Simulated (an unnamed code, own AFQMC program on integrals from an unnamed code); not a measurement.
**CH₃Al (singlet): quantum Monte Carlo beside coupled cluster at scale of all distances = 1.000, cc-pVDZ**

Aim: compute CH₃Al (singlet) with auxiliary-field quantum Monte Carlo on the same integrals as coupled cluster, and set the energies side by side.

Program: unnamed code, Gaussian basis, and an in-house AFQMC program on its integrals; all values are calculated. Level of theory: cc-pVDZ, frozen cores. These are calculated values, not measurements.

Plan: PBE (unrestricted); r2SCAN (unrestricted); PBE0 (unrestricted); B3LYP (unrestricted); wB97M-V (unrestricted); B2PLYP (unrestricted); CCSD(T) on RHF; CCSDT(Q) on RHF; Phaseless AFQMC, CISD trial on RHF; Phaseless AFQMC, single-determinant trial on RHF; Free-projection AFQMC, CISD trial on RHF; Free-projection AFQMC, single-determinant trial on RHF; UHF; CCSD(T) on UHF; CCSDT(Q) on UHF; Phaseless AFQMC, CISD trial on UHF; Phaseless AFQMC, single-determinant trial on UHF; Free-projection AFQMC, CISD trial on UHF; Free-projection AFQMC, single-determinant trial on UHF.

3 further runs of the same task are left out: 3 that didn't finish.

## 1. The geometry

The geometry derives from a PBE0/def2-TZVP stationary point (not a proven minimum). All distances are scaled together.

5 atoms, charge 0, spin multiplicity 1.

Atoms are counted from 1 here; the program's logs count them from 0.

Bond lengths: Al1–C2 1.782 Å, Al1–H3 1.573 Å, C2–H4 1.086 Å, C2–H5 1.086 Å. Angles: C2–Al1–H3 171.1°, Al1–C2–H4 122.2°, Al1–C2–H5 122.2°, H4–C2–H5 114.3°.

As a file:

```
Al   -0.0229    0.0000    0.5849
C     0.0451    0.0000   -1.1957
H     0.1606    0.0000    2.1470
H    -0.0423    0.9125   -1.7784
H    -0.0423   -0.9125   -1.7784
```

## 2. PBE (unrestricted)

in.yaml

```yaml
crystal:
  periodic: [false, false, false]
  atoms:
    - {symbol: Al, position_ang: [-0.022898, 0.000000, 0.584948]}
    - {symbol: C, position_ang: [0.045057, -0.000001, -1.195748]}
    - {symbol: H, position_ang: [0.160619, 0.000001, 2.146962]}
    - {symbol: H, position_ang: [-0.042277, 0.912507, -1.778398]}
    - {symbol: H, position_ang: [-0.042277, -0.912509, -1.778397]}
basis:
  gaussian: {orbitals: cc-pVDZ}
magnetization: {spin_polarized: true, initial_magnetization: 0}
hamiltonian: {xc: {name: PBE}}
output: {orbitals: {seedname: orbitals}}
```

Launch:

```console
$ dft run in.yaml --threads 1 --pin off --events-out ev --progress --plain --max-ram 1382MiB
```

The log of the run:

```text
Functional definition: PBE
  name "PBE"
  cite "Perdew, Burke & Ernzerhof, Phys. Rev. Lett. 77, 3865 (1996) doi:10.1103/PhysRevLett.77.3865"
  parent pbe
  parameter kappa = 0.804
  parameter beta = 0.06672455060314922
  exchange = pbe_x(kappa = kappa, mu = beta*pi^2/3)
  correlation = pbe_c(beta = beta)
607 factors; their error is unknown
mean field evaluation 1: about -7660.3297 eV, gradient 4.9e1 eV
mean field evaluation 2: about -7561.0066 eV, gradient 9.2e1 eV
mean field evaluation 4: about -7673.1319 eV, gradient 1.3e1 eV
mean field evaluation 8: about -7674.7433 eV, gradient 8.9e-2 eV
mean field evaluation 16: about -7674.7191 eV, gradient 3.1e-5 eV
mean field -7674.71905059 eV, -282.0407229979 hartree, gradient 3.1e-5 eV, S^2 0.000000; 1 other end points of the search recorded, 0 dependent functions left out
reference -7674.71908437 eV, -282.0407242393 hartree; 11, 11 occupied and 36, 36 virtual orbitals, 607 factors
Total energy: -7674.71908437 eV, -282.0407242393 hartree
```

It took 0.57 s on 1 thread of Intel Xeon 6975P-C (Granite Rapids), shared host.

From the report: ⟨S²⟩ of the determinant 0.000 (pure singlet: 0.00).

## 3. r2SCAN (unrestricted)

in.yaml, as its differences from that of step 2:

```diff
@@ -11,3 +11,2 @@
 magnetization: {spin_polarized: true, initial_magnetization: 0}
-hamiltonian: {xc: {name: PBE}}
-output: {orbitals: {seedname: orbitals}}
+hamiltonian: {xc: {name: r2SCAN}}
```

Launched as before.

The log of the run:

```text
Functional definition: r2SCAN
  name "r2SCAN"
  cite "Furness, Kaplan, Ning, Perdew & Sun, J. Phys. Chem. Lett. 11, 8208 (2020) doi:10.1021/acs.jpclett.0c02405"
  cite "Furness, Kaplan, Ning, Perdew & Sun, J. Phys. Chem. Lett. 11, 9248 (2020) doi:10.1021/acs.jpclett.0c03077"
  parent r2scan
  parameter k0 = 0.174
  parameter k1 = 0.065
  parameter a1 = 4.9479
  exchange = r2scan_x(k0 = k0, k1 = k1, a1 = a1)
  correlation = r2scan_c
607 factors; their error is unknown
mean field evaluation 1: about -7666.5854 eV, gradient 4.5e1 eV
mean field evaluation 2: about -7591.4303 eV, gradient 9.1e1 eV
mean field evaluation 4: about -7677.6462 eV, gradient 1.0e1 eV
mean field evaluation 8: about -7678.5820 eV, gradient 1.3e-1 eV
mean field evaluation 16: about -7678.5574 eV, gradient 7.3e-5 eV
mean field -7678.55735608 eV, -282.1817781230 hartree, gradient 4.6e-6 eV, S^2 0.000000; 1 other end points of the search recorded, 0 dependent functions left out
reference -7678.55736951 eV, -282.1817786164 hartree; 11, 11 occupied and 36, 36 virtual orbitals, 607 factors
Total energy: -7678.55736951 eV, -282.1817786164 hartree
```

Wall time 1.6 s (1 thread of Intel Xeon 6975P-C (Granite Rapids), shared host).

From the report: ⟨S²⟩ of the determinant 0.000 (pure singlet: 0.00).

## 4. PBE0 (unrestricted)

in.yaml, as its differences from that of step 3:

```diff
@@ -11,2 +11,3 @@
 magnetization: {spin_polarized: true, initial_magnetization: 0}
-hamiltonian: {xc: {name: r2SCAN}}
+hamiltonian: {xc: {name: PBE0}}
+output: {orbitals: {seedname: orbitals}}
```

Same command.

The log of the run:

```text
Functional definition: PBE0
  name "PBE0"
  cite "Adamo & Barone, J. Chem. Phys. 110, 6158 (1999) doi:10.1063/1.478522"
  cite "Perdew, Burke & Ernzerhof, Phys. Rev. Lett. 77, 3865 (1996) doi:10.1103/PhysRevLett.77.3865"
  parent pbe
  parameter a = 0.25
  parameter kappa = 0.804
  parameter beta = 0.06672455060314922
  exchange = (1 - a)*pbe_x(kappa = kappa, mu = beta*pi^2/3) + a*exact_x
  correlation = pbe_c(beta = beta)
443 factors; integrals over basis functions are off by at most 1.1e-3 eV
mean field evaluation 1: about -7665.6702 eV, gradient 4.1e1 eV
mean field evaluation 2: about -7628.3629 eV, gradient 7.3e1 eV
mean field evaluation 4: about -7675.3197 eV, gradient 3.8e0 eV
mean field evaluation 8: about -7675.4910 eV, gradient 2.4e-1 eV
mean field evaluation 16: about -7675.4914 eV, gradient 8.8e-6 eV
mean field -7675.49139702 eV, -282.0691062055 hartree, gradient 8.8e-6 eV, S^2 0.000000; 1 other end points of the search recorded, 0 dependent functions left out
reference -7675.49142266 eV, -282.0691071477 hartree; 11, 11 occupied and 36, 36 virtual orbitals, 443 factors
Total energy: -7675.49142266 eV, -282.0691071477 hartree
```

Run time: 0.78 s. Hardware: 1 thread of Intel Xeon 6975P-C (Granite Rapids), shared host.

From the report: ⟨S²⟩ of the determinant 0.000 (pure singlet: 0.00).

## 5. B3LYP (unrestricted)

in.yaml, as its differences from that of step 4:

```diff
@@ -11,3 +11,2 @@
 magnetization: {spin_polarized: true, initial_magnetization: 0}
-hamiltonian: {xc: {name: PBE0}}
-output: {orbitals: {seedname: orbitals}}
+hamiltonian: {xc: {name: B3LYP}}
```

The command is unchanged.

The log of the run (excerpt; [...] marks lines left out):

```text
Functional definition: B3LYP
  name "B3LYP"
  cite "Stephens, Devlin, Chabalowski & Frisch, J. Phys. Chem. 98, 11623 (1994) doi:10.1021/j100096a001"
  cite "Becke, Phys. Rev. A 38, 3098 (1988) doi:10.1103/PhysRevA.38.3098"
  cite "Lee, Yang & Parr, Phys. Rev. B 37, 785 (1988) doi:10.1103/PhysRevB.37.785"
  cite "Vosko, Wilk & Nusair, Can. J. Phys. 58, 1200 (1980) doi:10.1139/p80-159"
[...]
443 factors; integrals over basis functions are off by at most 1.1e-3 eV
[...]
mean field -7680.73942910 eV, -282.2619678273 hartree, gradient 3.0e-5 eV, S^2 0.000000; 1 other end points of the search recorded, 0 dependent functions left out
reference -7680.73963523 eV, -282.2619754023 hartree; 11, 11 occupied and 36, 36 virtual orbitals, 443 factors
Total energy: -7680.73963523 eV, -282.2619754023 hartree
```

It took 0.81 s on 1 thread of Intel Xeon 6975P-C (Granite Rapids), shared host.

From the report: ⟨S²⟩ of the determinant 0.000 (pure singlet: 0.00).

## 6. wB97M-V (unrestricted)

in.yaml, as its differences from that of step 5:

```diff
@@ -11,2 +11,3 @@
 magnetization: {spin_polarized: true, initial_magnetization: 0}
-hamiltonian: {xc: {name: B3LYP}}
+hamiltonian: {xc: {name: wB97M-V}}
+output: {orbitals: {seedname: orbitals}}
```

Same command.

The log of the run (excerpt; [...] marks lines left out):

```text
Functional definition: wB97M-V
  name "wB97M-V"
  cite "Mardirossian & Head-Gordon, J. Chem. Phys. 144, 214110 (2016) doi:10.1063/1.4952647"
  cite "Becke, J. Chem. Phys. 107, 8554 (1997) doi:10.1063/1.475007"
  cite "Vydrov & Van Voorhis, J. Chem. Phys. 133, 244103 (2010) doi:10.1063/1.3521275"
  # Of w^i u^j: cxij and so on, Table III.
[...]
  gx(w, u) = 1 - cx + cx01*u + cx10*w
  gss(w, u) = css00 + css04*u^4 + css10*w + css20*w^2 + css43*w^4*u^3
  gos(w, u) = cos00 + cos10*w + (cos20 + cos21*u)*w^2 + (cos60 + cos61*u)*w^6
[...]
      + integral(e_c_pw_mod_opposite_spin*gos(b97_w_opposite, b97_u_opposite)) + vv10(b, c)
443 factors; integrals over basis functions are off by at most 1.1e-3 eV
165 factors; integrals over basis functions are off by at most 1.7e-5 eV
[...]
mean field -7678.82869851 eV, -282.1917497731 hartree, gradient 2.4e-5 eV, S^2 0.000000; 1 other end points of the search recorded, 0 dependent functions left out
reference -7678.82874018 eV, -282.1917513044 hartree; 11, 11 occupied and 36, 36 virtual orbitals, 443 factors
Total energy: -7678.82874018 eV, -282.1917513044 hartree
```

Run time: 3 s. Hardware: 1 thread of Intel Xeon 6975P-C (Granite Rapids), shared host.

From the report: ⟨S²⟩ of the determinant 0.000 (pure singlet: 0.00).

## 7. B2PLYP (unrestricted)

in.yaml, as its differences from that of step 6:

```diff
@@ -11,3 +11,3 @@
 magnetization: {spin_polarized: true, initial_magnetization: 0}
-hamiltonian: {xc: {name: wB97M-V}}
-output: {orbitals: {seedname: orbitals}}
+hamiltonian: {xc: {name: B2PLYP}}
+correlation: {electrons: outside_noble_gas}
```

Same command.

The log of the run (excerpt; [...] marks lines left out):

```text
Functional definition: B2PLYP
  name "B2PLYP"
  cite "Grimme, J. Chem. Phys. 124, 034108 (2006) doi:10.1063/1.2148954"
  cite "Becke, Phys. Rev. A 38, 3098 (1988) doi:10.1103/PhysRevA.38.3098"
  cite "Lee, Yang & Parr, Phys. Rev. B 37, 785 (1988) doi:10.1103/PhysRevB.37.785"
[...]
443 factors; integrals over basis functions are off by at most 1.1e-3 eV
[...]
mean field -7673.52507177 eV, -281.9968450853 hartree, gradient 7.4e-6 eV, S^2 0.000000; 4 other end points of the search recorded, 0 dependent functions left out
6 core orbitals not correlated: weight in the atoms' cores, before any rotation towards them, 1.000 or more for the frozen orbitals, at most 0.000 for the correlated occupied ones
reference -7673.52520300 eV, -281.9968499079 hartree; 5, 5 occupied and 36, 36 virtual orbitals, 443 factors
second order -7.25971952 eV of doubles, -0.00000000 eV of singles
Total energy: -7675.48532727 eV, -282.0688831463 hartree
```

Wall time 2.1 s (1 thread of Intel Xeon 6975P-C (Granite Rapids), shared host).

From the report: ⟨S²⟩ of the determinant 0.000 (pure singlet: 0.00).

## 8. CCSD(T) on RHF

in.yaml, as its differences from that of step 7:

```diff
@@ -10,4 +10,3 @@
   gaussian: {orbitals: cc-pVDZ}
-magnetization: {spin_polarized: true, initial_magnetization: 0}
-hamiltonian: {xc: {name: B2PLYP}}
-correlation: {electrons: outside_noble_gas}
+magnetization: {spin_polarized: false}
+correlation: {method: ccsd_t, electrons: outside_noble_gas, hamiltonian_folder: ham}
```

Launched as before.

The log of the run (excerpt; [...] marks lines left out):

```text
Functional definition: HF
  name "HF"
  cite "Fock, Z. Phys. 61, 126 (1930) doi:10.1007/BF01340294"
  parent pbe
[...]
443 factors; integrals over basis functions are off by at most 1.1e-3 eV
[...]
mean field -7657.98847772 eV, -281.4258857853 hartree, gradient 1.2e-6 eV, S^2 0.000000; 0 other end points of the search recorded, 0 dependent functions left out; unrestricted orbitals would lower it
6 core orbitals not correlated: weight in the atoms' cores, before any rotation towards them, 1.000 or more for the frozen orbitals, at most 0.000 for the correlated occupied ones
reference -7657.98847772 eV, -281.4258857853 hartree; 5, 5 occupied and 36, 36 virtual orbitals, 443 factors
second order -5.69499772 eV of doubles, -0.00000000 eV of singles
cycle   1  -6.10346473 eV  change   -4.1e-1 eV  update   7.7e-2
[...]
cycle  11  -6.40870703 eV  change   -6.5e-6 eV  update   7.3e-6
perturbative correction -0.24340621 eV, -0.0089450132 hartree
Total energy: -7664.64059096 eV, -281.6703464380 hartree
```

Wall time 0.33 s (1 thread of Intel Xeon 6975P-C (Granite Rapids), shared host).

From the report: correlation -6.6521 eV; T1 0.019; largest double amplitude 0.10.

This run also writes the integrals to the folder ham.

## 9. CCSDT(Q) on RHF

in.yaml, as its differences from that of step 8:

```diff
@@ -11,2 +11,2 @@
 magnetization: {spin_polarized: false}
-correlation: {method: ccsd_t, electrons: outside_noble_gas, hamiltonian_folder: ham}
+correlation: {method: ccsdt_q, electrons: outside_noble_gas}
```

Same command.

The log of the run (excerpt; [...] marks lines left out):

```text
Functional definition: HF
  name "HF"
  cite "Fock, Z. Phys. 61, 126 (1930) doi:10.1007/BF01340294"
  parent pbe
[...]
876 factors; integrals over basis functions are off by at most 1.7e-7 eV
[...]
mean field -7657.98853534 eV, -281.4258879027 hartree, gradient 1.3e-6 eV, S^2 0.000000; 0 other end points of the search recorded, 0 dependent functions left out; unrestricted orbitals would lower it
6 core orbitals not correlated: weight in the atoms' cores, before any rotation towards them, 1.000 or more for the frozen orbitals, at most 0.000 for the correlated occupied ones
reference -7657.98853534 eV, -281.4258879027 hartree; 5, 5 occupied and 36, 36 virtual orbitals, 876 factors
second order -5.69503215 eV of doubles, -0.00000000 eV of singles
cycle   1  -6.10346020 eV  change   -4.1e-1 eV  update   9.1e-2
[...]
cycle  16  -6.67777574 eV  change   -7.6e-7 eV  update   8.7e-7
perturbative correction -0.02237044 eV, -0.0008220984 hartree
Total energy: -7664.68868152 eV, -281.6721137333 hartree
```

Wall time 3.6 s (1 thread of Intel Xeon 6975P-C (Granite Rapids), shared host).

From the report: correlation -6.7001 eV; T1 0.020; largest double amplitude 0.12.

## 10. Phaseless AFQMC, CISD trial on RHF

It reads the integrals that the CCSD(T) run on this determinant wrote.

Launch:

```console
$ afqmc ham --method phaseless --trial cisd --walkers 60 --populations 1 --least-time 40 --time-step 0.005 --steps-per-block 50 --equilibration-blocks 28 --max-blocks 300 --target-error 0.00038 --factor-cut 1e-05 --seed 6090 --release-times 0.24,0.51,0.99,1.62,2.4 --release-step 0.03 --release-every 4 --taylor-order 6
```

The log of the run:

```text
orbitals 41  electrons 5 5  factors 322 of 443
reference energy -281.42588579 Eh
CCSD correlation -0.23551528 Eh in 12 cycles, weight of the determinant in the CISD state 0.8709
energy of the start -281.661401 Eh
 block  time / (1/Eh)  mean weight  energy / Eh
     1     0.250  0.9991  -281.660198
     2     0.500  1.0002  -281.665306
     3     0.750  1.0014  -281.665337
     4     1.000  0.9999  -281.664447
     5     1.250  1.0004  -281.664171
     6     1.500  0.9993  -281.668478
     7     1.750  0.9984  -281.668017
     8     2.000  0.9989  -281.667060
     9     2.250  0.9981  -281.668897
    10     2.500  1.0018  -281.672862
    17     4.250  1.0008  -281.677644
    25     6.250  1.0021  -281.668133
    33     8.250  1.0005  -281.671091
    41    10.250  0.9994  -281.672868
    49    12.250  0.9982  -281.669959
    57    14.250  1.0024  -281.663690
    65    16.250  1.0000  -281.666051
    73    18.250  1.0015  -281.669082
    81    20.250  0.9982  -281.667159
    89    22.250  0.9991  -281.664100
    97    24.250  0.9983  -281.671091
   105    26.250  0.9993  -281.684843
   113    28.250  0.9988  -281.675607
   121    30.250  0.9997  -281.675649
   129    32.250  0.9997  -281.667244
   137    34.250  0.9986  -281.667234
   145    36.250  1.0010  -281.676517
   153    38.250  1.0010  -281.672621
   161    40.250  0.9999  -281.680569
   169    42.250  0.9987  -281.680195
   177    44.250  0.9991  -281.671492
   185    46.250  1.0012  -281.677083
   193    48.250  0.9974  -281.675321
   201    50.250  0.9999  -281.678817
   209    52.250  1.0018  -281.676002
   217    54.250  1.0003  -281.668207
   225    56.250  0.9998  -281.674810
   233    58.250  0.9966  -281.675096
   241    60.250  1.0014  -281.667052
   249    62.250  1.0013  -281.669272
   257    64.250  1.0020  -281.666213
   265    66.250  1.0001  -281.661949
   273    68.250  1.0008  -281.675660
   281    70.250  0.9973  -281.669850
   289    72.250  1.0017  -281.675613
   297    74.250  0.9983  -281.677985
   305    76.250  0.9984  -281.664567
   313    78.250  0.9995  -281.675257
   321    80.250  1.0011  -281.668508
blocks merged  error / Eh  count
     1  0.000373  300
     2  0.000457  150
     4  0.000546  75
     8  0.000659  37
    16  0.000761  18
    32  0.000830  9
released: time / (1/Eh)  energy / Eh  error  mean overlap
  0.24  -281.670836  0.000604  1.0013
  0.51  -281.670755  0.000455  1.0110
  0.99  -281.670651  0.000424  1.0338
  1.62  -281.671028  0.000641  1.0235
  2.40  -281.670675  0.000665  1.0383
energy -281.671574 +/- 0.000761 Eh
```

Energy -7664.6740 ± 0.0207 eV. Caveats: constraint bias not in the error; error above the target.

## 11. Phaseless AFQMC, single-determinant trial on RHF

It reads the integrals that the CCSD(T) run on this determinant wrote.

Launch:

```console
$ afqmc ham --method phaseless --trial hf --walkers 120 --populations 1 --least-time 40 --time-step 0.005 --steps-per-block 20 --equilibration-blocks 112 --max-blocks 600 --target-error 0.00114 --factor-cut 1e-05 --seed 9912 --taylor-order 6
```

The log of the run:

```text
orbitals 41  electrons 5 5  factors 322 of 443
reference energy -281.42588579 Eh
CCSD correlation -0.23551528 Eh in 12 cycles, weight of the determinant in the CISD state 0.8709
energy of the start -281.425886 Eh
 block  time / (1/Eh)  mean weight  energy / Eh
     1     0.100  1.0015  -281.472985
     2     0.200  0.9988  -281.507487
     3     0.300  1.0016  -281.547726
     4     0.400  1.0011  -281.574208
     5     0.500  1.0026  -281.581963
     6     0.600  1.0010  -281.593281
     7     0.700  1.0011  -281.617214
     8     0.800  0.9993  -281.620578
     9     0.900  1.0024  -281.625004
    10     1.000  1.0003  -281.631368
    18     1.800  0.9991  -281.647313
    35     3.500  1.0008  -281.685192
    52     5.200  1.0004  -281.694957
    69     6.900  0.9998  -281.659190
    86     8.600  1.0000  -281.681668
   103    10.300  0.9999  -281.678632
   120    12.000  1.0002  -281.656478
   137    13.700  1.0009  -281.721788
   154    15.400  0.9984  -281.667052
   171    17.100  1.0001  -281.680942
   188    18.800  1.0005  -281.684847
   205    20.500  0.9995  -281.653611
   222    22.200  1.0000  -281.681825
   239    23.900  0.9986  -281.634054
   256    25.600  1.0000  -281.678486
   273    27.300  0.9984  -281.653437
   290    29.000  0.9997  -281.670421
   307    30.700  1.0012  -281.680012
   324    32.400  0.9999  -281.664027
   341    34.100  1.0003  -281.663557
   358    35.800  1.0001  -281.662313
   375    37.500  0.9989  -281.662368
   392    39.200  0.9999  -281.745806
   409    40.900  1.0017  -281.660349
   426    42.600  1.0008  -281.642174
   443    44.300  0.9986  -281.702058
   460    46.000  0.9990  -281.728654
   477    47.700  0.9980  -281.718511
   494    49.400  1.0006  -281.728896
   511    51.100  1.0016  -281.655311
   528    52.800  1.0004  -281.654723
   545    54.500  1.0020  -281.695615
   562    56.200  1.0005  -281.663743
   579    57.900  1.0024  -281.716317
   596    59.600  1.0008  -281.702743
   613    61.300  1.0006  -281.655188
   630    63.000  1.0012  -281.693561
   647    64.700  0.9984  -281.679895
   664    66.400  0.9988  -281.692218
   681    68.100  1.0006  -281.656276
   698    69.800  1.0022  -281.685799
blocks merged  error / Eh  count
     1  0.001110  600
     2  0.001467  300
     4  0.001938  150
     8  0.002319  75
    16  0.002787  37
    32  0.002968  18
    64  0.002542  9
energy -281.678820 +/- 0.002968 Eh
```

Energy -7664.8712 ± 0.0808 eV. Caveats: constraint bias not in the error; error above the target.

## 12. Free-projection AFQMC, CISD trial on RHF

It reads the integrals that the CCSD(T) run on this determinant wrote.

Launch:

```console
$ afqmc ham --method free --trial cisd --walkers 60 --time-step 0.03 --max-blocks 80 --target-error 0.00038 --factor-cut 1e-05 --seed 5682 --times 0,0.21,0.42,0.81,1.2,1.8,2.4,3 --taylor-order 8
```

The log of the run:

```text
orbitals 41  electrons 5 5  factors 322 of 443
reference energy -281.42588579 Eh
CCSD correlation -0.23551528 Eh in 12 cycles, weight of the determinant in the CISD state 0.8709
repeat  energy at the last time / Eh  error
    10  -281.669372  0.001518
    20  -281.671113  0.001389
    30  -281.671139  0.000973
    40  -281.671267  0.000821
    50  -281.671327  0.000746
    60  -281.670741  0.000694
    70  -281.671066  0.000646
    80  -281.670998  0.000639
time / (1/Eh)  energy / Eh  error  mean overlap
  0.00  -281.661021  0.000307  1.1479
  0.21  -281.665685  0.000368  1.1424
  0.42  -281.667774  0.000325  1.1416
  0.81  -281.669477  0.000406  1.1530
  1.20  -281.670790  0.000416  1.1487
  1.80  -281.671840  0.000577  1.1398
  2.40  -281.671714  0.000637  1.1422
  3.00  -281.670998  0.000639  1.1787
energy -281.670998 +/- 0.000639 Eh
```

Energy -7664.6583 ± 0.0174 eV. Caveats: remainder of the start not in the error; error above the target.

## 13. Free-projection AFQMC, single-determinant trial on RHF (settings varied)

It reads the integrals that the CCSD(T) run on this determinant wrote.

Launch:

```console
$ afqmc ham --method free --trial hf --walkers 20 --time-step 0.01 --max-blocks 5 --target-error 0.00076 --factor-cut 1e-05 --seed 3107 --times 0.0,0.5,1.0,2.0,3.0,4.0 --taylor-order 4
```

The log of the run:

```text
orbitals 41  electrons 5 5  factors 322 of 443
reference energy -281.42588579 Eh
CCSD correlation -0.23551528 Eh in 12 cycles, weight of the determinant in the CISD state 0.8709
repeat  energy at the last time / Eh  error
no energy: too few repeats
```

No energy. The run doesn't count as converged.

(Continued in part 2 of 2.)
